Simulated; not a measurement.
Property card for KBr

KBr:
```cif
data_Br4K4
_chemical_formula_sum 'K4 Br4'
_space_group_name_H-M_alt 'Fm-3m'
_space_group_IT_number 225
_space_group_name_Hall '-F 4 2 3'
_cell_length_a 6.55007
_cell_length_b 6.55007
_cell_length_c 6.55007
_cell_angle_alpha 90.000
_cell_angle_beta 90.000
_cell_angle_gamma 90.000
loop_
_atom_site_label
_atom_site_type_symbol
_atom_site_symmetry_multiplicity
_atom_site_Wyckoff_symbol
_atom_site_fract_x
_atom_site_fract_y
_atom_site_fract_z
_atom_site_occupancy
K1 K 4 a 0.00000 0.00000 0.00000 1
Br1 Br 4 b 0.50000 0.50000 0.50000 1
```
(The calculation used a cell of 2 atoms; values per cell refer to that cell.)

Space group Fm-3m (No. 225), rock salt; conventional cell a = b = c = 6.550 Å, α = β = γ = 90.00°.

Method: DFT-PBEsol with PAW potentials. Structure relaxed to zero pressure with the same functional. Other levels are named where they apply.

Cell and energy:

- Volume per atom: 35.13 Å³
- Density: 2.81 g/cm³
- Formation energy from the elements (no fitted shifts): -1.74 eV/atom

Electronic structure:

- Band gap = 4.34 eV (direct)
- Valence-band maximum = at Γ
- Conduction-band minimum = at Γ
- Electron effective mass = 0.37 mₑ (isotropic)
- Electron effective mass with spin–orbit coupling = 0.37 mₑ (isotropic)
- Hole effective mass, band 1 of 3 at the edge = 3.6 along [100], 3.6 along [110], 2.7 along [111] (mₑ)
- Hole effective mass, band 2 of 3 at the edge = 3.6 along [100], 2.4 along [110], 2.7 along [111] (mₑ)
- Hole effective mass, band 3 of 3 at the edge = 0.54 along [100], 0.59 along [110], 0.60 along [111] (mₑ)
- Hole effective mass with spin–orbit coupling, band 1 of 2 at the edge = 3.4 along [100], 2.8 along [110], 2.6 along [111] (mₑ)
- Hole effective mass with spin–orbit coupling, band 2 of 2 at the edge = 0.72 along [100], 0.75 along [110], 0.77 along [111] (mₑ)
- HSE06 gap on the PBEsol cell = 5.67 eV
- Gap with spin–orbit coupling = 4.17 eV

Mechanics:

- Bulk modulus (Birch–Murnaghan fit): 154 kbar
- Pressure derivative B′: 5.0
- Elastic constants (relaxed ions, GPa): C11 = 36.6, C12 = 4.8, C44 = 5.0
- Mechanical stability: stable (all eigenvalues of C positive)
- Hill bulk and shear moduli: 15.4 and 8.2 GPa
- Young's modulus: 20.8 GPa
- Poisson's ratio: 0.27
- Debye temperature from the elastic constants: 172 K

Dielectric response:

* **Electronic dielectric constant ε∞ (DFPT)**: 2.62
* **Born charges (a third of the trace)**: K +1.12, Br -1.12 e

Measured values beside these (the calculation is for a static lattice, so differences also hold thermal and zero-point effects unless the basis says static lattice):

| quantity | measured | PBEsol | basis and source |
|---|---|---|---|
| gap (eV) | 7.40 | 4.34 (4.17 with spin–orbit coupling); HSE06 5.67 | temperature not stated; as given in arXiv:cond-mat/9809176 |
| a (Å) | 6.541 | 6.550 | 0 K or low temperature; as given in Klaus Doll, Hermann Stoll, Physical review. B, Condensed matter (1998), arXiv:cond-mat/9801031 |
| B₀ (GPa) | 17.9 | 15.4 | 0 K or low temperature; 0 K; extrapolated to 0 K; as given in Klaus Doll, Hermann Stoll, Physical review. B, Condensed matter (1998), arXiv:cond-mat/9801031 |
| ε∞ | 2.36 | 2.62 | room temperature; 297 K; as given in H. H. Li, Journal of Physical and Chemical Reference Data (1976), doi:10.1063/1.555536 |
| K_Hill (GPa) | 15.4 | 15.4 | temperature not stated; as given in Cormac Toher, Corey Oses, Jose J. Plata et al., Physical Review Materials (2017), arXiv:1611.05714 |
| G_Hill (GPa) | 7.8 | 8.2 | temperature not stated; as given in Cormac Toher, Corey Oses, Jose J. Plata et al., Physical Review Materials (2017), arXiv:1611.05714 |
| C11 (GPa) | 34.8 | 36.6 | temperature not stated; as given in arXiv:1811.08464 |
| C12 (GPa) | 5.7 | 4.8 | temperature not stated; as given in arXiv:1811.08464 |
| C44 (GPa) | 5.1 | 5.0 | temperature not stated; as given in arXiv:1811.08464 |

The cell was relaxed with PBEsol under the symmetry of its start. The references are the lowest solids computed at this level, not always the standard phases. Spin–orbit coupling is left out wherever it is not named.

Potentials: the later of the program's two PAW sets.
